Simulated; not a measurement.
GaSb (zinc blende, space group No. 216), a = b = c = 6.112 Å, α = β = γ = 90.00°; the cell used has 2 atoms.

This is the PBEsol-relaxed structure.

### Question
All from PBEsol in a plane-wave PAW code, unless another level is named. Estimate the Young's modulus.

### Answer
77.5 GPa.

### Question
What about the elastic constants (relaxed ions, GPa)?

### Answer
C11 = 80.8, C12 = 36.9, C44 = 39.1.

### Question
Next, the zero-point energy?

### Answer
26.4 meV/atom.

Space group F-43m (zinc blende). Symmetry was held in the PBEsol relaxation. The measured gap is 0.84 eV (E0, Γ; static lattice; as given in arXiv:2302.06325), which this level misses. As this level gives no gap, shear constants depend on the k-mesh and smearing (Fermi–Dirac, 0.1 eV here). Scalar-relativistic: spin–orbit coupling is off unless named, which matters more the heavier the elements.

Potentials: the earlier of the program's two PAW sets. The files were generated under PBE; for other functionals the program regenerates the frozen cores, and for LDA and PBEsol the local potential too.
